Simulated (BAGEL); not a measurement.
# B3LYP/6-31G(d) (density fitting with qzvpp-jkfit, spherical functions) run of PF3 (phosphorus trifluoride)

Aim: the energy change on altering one bond length of PF3 (phosphorus trifluoride) at B3LYP/6-31G* (density fitting with qzvpp-jkfit, spherical functions), from 2 runs. 

Program for the calculation: BAGEL 1.2.2.

8 further runs of the same task are left out: 2 that didn't finish, 6 set aside as unsound or not needed.

**The experiment to reproduce.**

From NIST CCCBDB, for the gas: dipole moment 1.03 D.

How close the calculation comes is told below.

## 1. The molecule

PF3: 4 atoms, total charge 0, spin state singlet. SMILES: `FP(F)F`. The shape is that of a PBE0-D4/def2-TZVP optimisation.

Bond lengths: F1–P2 1.572 Å, P2–F3 1.572 Å, P2–F4 1.572 Å. Angles: F1–P2–F3 97.6°, F1–P2–F4 97.6°, F3–P2–F4 97.6°.

## 2. The energy at B3LYP/6-31G(d) (density fitting with qzvpp-jkfit, spherical functions)

input.json reads:

```json
{ "bagel": [

{
  "title": "molecule",
  "basis": "6-31gs.json",
  "df_basis": "qzvpp-jkfit",
  "angstrom": true,
  "geometry": [
    { "atom": "F", "xyz": [    0.834400,   -0.663200,    0.874500 ] },
    { "atom": "P", "xyz": [   -0.297500,    0.314600,    0.392300 ] },
    { "atom": "F", "xyz": [   -1.061900,   -0.696500,   -0.536900 ] },
    { "atom": "F", "xyz": [    0.525000,    1.045200,   -0.730000 ] }
  ]
},
{ "title": "ks", "xc_func": "b3lyp" },
{ "title": "print", "file": "orbitals.molden", "orbitals": true }

]}
```

The basis set 6-31G* is read from a file made from the Basis Set Exchange's data (not shown).

Run with:

```
$ BAGEL_NUM_THREADS=1 BAGEL input.json > input.out
```

Standard output:

```text
* using 1 threads per process

  ===============================================================
  ===============================================================

  *** Geometry ***

  { "atom" : "F", "xyz" : [      1.576787,     -1.253266,      1.652565 ] },
  { "atom" : "P", "xyz" : [     -0.562194,      0.594508,      0.741340 ] },
  { "atom" : "F", "xyz" : [     -2.006700,     -1.316194,     -1.014594 ] },
  { "atom" : "F", "xyz" : [      0.992106,      1.975142,     -1.379500 ] },

  Number of auxiliary basis functions:      359

  Since a DF basis is specified, we compute 2- and 3-index integrals:
    o Being stored without compression. Storage requirement is 0.010 GB

  Number of basis functions:       60
  Number of electrons      :       42

    * METHOD: MOLECULE                             0.16

  *** Kohn-Sham DFT ***

    * Removing 5809 points whose weight is below 1.00e-10
    * Grid points: 53815

  === Nuclear Repulsion ===
   190.7620925007

       - DIIS with orbital gradients will be used.

  === KS iteration (b3lyp / 6-31gs.json) ===
      0       -619.87493011          0.16801684           0.34
      1       -624.07377473          0.20385553           0.16
      2       -632.07020549          0.13581211           0.14
      3       -639.42845421          0.08068705           0.17
      4       -640.93403221          0.00834291           0.15
      5       -640.94538829          0.00394113           0.14
      6       -640.94763064          0.00262867           0.14
      7       -640.94940181          0.00042032           0.15
      8       -640.94945253          0.00004157           0.14
      9       -640.94945295          0.00000701           0.15
     10       -640.94945295          0.00000678           0.14
     11       -640.94945296          0.00000121           0.19
     12       -640.94945297          0.00000062           0.22
     13       -640.94945297          0.00000019           0.16
     14       -640.94945297          0.00000010           0.17
     15       -640.94945297          0.00000001           0.14
    * SCF iteration converged.

    * Permanent dipole moment:
           (    0.194532,    -0.205856,    -0.256730) a.u.

    * METHOD: KS                                   3.01

    * METHOD: PRINT                                0.01

  ===============================================================
```

Run time: 3.6 s. Hardware: 1 thread of Intel Xeon Platinum 8259CL at 2.50GHz (Skylake/Cascade Lake), shared host; peak memory 0.19 GiB.

## 3. The distorted shape, same level

calc.json reads:

```json
{ "bagel": [

{
  "title": "molecule",
  "basis": "6-31gs.json",
  "df_basis": "qzvpp-jkfit",
  "angstrom": true,
  "geometry": [
    { "atom": "F", "xyz": [    0.423128,   -1.028519,    1.435680 ] },
    { "atom": "P", "xyz": [   -0.708772,   -0.050719,    0.953480 ] },
    { "atom": "F", "xyz": [   -1.473172,   -1.061819,    0.024280 ] },
    { "atom": "F", "xyz": [    0.525000,    1.045200,   -0.730000 ] }
  ]
},
{ "title": "ks", "xc_func": "b3lyp" },
{ "title": "print", "file": "orbitals.molden", "orbitals": true }

]}
```

The basis set 6-31G* is read from a file made from the Basis Set Exchange's data (not shown).

Run with:

```
$ BAGEL_NUM_THREADS=1 BAGEL calc.json > calc.out
```

Standard output:

```text
* using 1 threads per process

  ===============================================================
  ===============================================================

  *** Geometry ***

  { "atom" : "F", "xyz" : [      0.799596,     -1.943619,      2.713042 ] },
  { "atom" : "P", "xyz" : [     -1.339385,     -0.095845,      1.801816 ] },
  { "atom" : "F", "xyz" : [     -2.783892,     -2.006547,      0.045883 ] },
  { "atom" : "F", "xyz" : [      0.992106,      1.975142,     -1.379500 ] },

  Number of auxiliary basis functions:      359

  Since a DF basis is specified, we compute 2- and 3-index integrals:
    o Being stored without compression. Storage requirement is 0.010 GB

  Number of basis functions:       60
  Number of electrons      :       42

    * METHOD: MOLECULE                             0.16

  *** Kohn-Sham DFT ***

    * Removing 5044 points whose weight is below 1.00e-10
    * Grid points: 54580

  === Nuclear Repulsion ===
   167.9211583781

       - DIIS with orbital gradients will be used.

  === KS iteration (b3lyp / 6-31gs.json) ===
      0       -608.66140567          0.15091079           0.21
      1       -490.47180712          0.19732293           0.17
      2       -588.68542218          0.18565340           0.15
      3       -614.28990333          0.09438609           0.17
      4       -635.65119602          0.09283974           0.27
      5       -639.57822913          0.05025824           0.22
      6       -639.75381712          0.04855270           0.22
      7       -640.00161691          0.04226423           0.20
      8       -640.40007784          0.02975591           0.20
      9       -639.37358546          0.07241380           0.20
     10       -640.83870665          0.00323395           0.22
     11       -640.84220003          0.00109454           0.20
     12       -640.84262538          0.00025655           0.20
     13       -640.84264425          0.00008177           0.19
     14       -640.84264603          0.00002442           0.20
     15       -640.84264621          0.00000460           0.21
     16       -640.84264622          0.00000190           0.20
     17       -640.84264622          0.00000100           0.19
     18       -640.84264622          0.00000010           0.24
     19       -640.84264622          0.00000006           0.20
     20       -640.84264622          0.00000004           0.20
     21       -640.84264622          0.00000002           0.21
     22       -640.84264622          0.00000000           0.20
    * SCF iteration converged.

    * Permanent dipole moment:
           (    0.914947,     0.483269,    -1.240886) a.u.

    * METHOD: KS                                   5.05

    * METHOD: PRINT                                0.01

  ===============================================================
```

It took 5.7 s on 1 thread of Intel Xeon Platinum 8259CL at 2.50GHz (Skylake/Cascade Lake), shared host; peak memory 0.19 GiB.

## 4. Summary of results

At B3LYP/6-31G* (density fitting with qzvpp-jkfit, spherical functions):

| quantity | value |
| --- | --- |
| first shape: total energy | -640.94945 Eh |
| first shape: dipole moment | 0.97 D |
| first shape: HOMO energy | -8.63 eV |
| first shape: LUMO energy | 0.15 eV |
| first shape: HOMO–LUMO gap | 8.78 eV |
| distorted shape: total energy | -640.84265 Eh |
| distorted shape: dipole moment | 4.11 D |
| distorted shape: HOMO energy | -8.04 eV |
| distorted shape: LUMO energy | -3.38 eV |
| distorted shape: HOMO–LUMO gap | 4.66 eV |
| energy change with the P2–F4 bond stretched from 1.572 to 2.357 Å | 2.906 eV |

What this shows: With the P2–F4 bond stretched from 1.572 to 2.357 Å the energy rises by 2.91 eV (280 kJ/mol). The first shape isn't relaxed at this level, so the change isn't measured from a minimum. Experiment gives 1.03 D for the dipole moment (NIST CCCBDB), so the computed value is 0.06 D (6 %) too low.
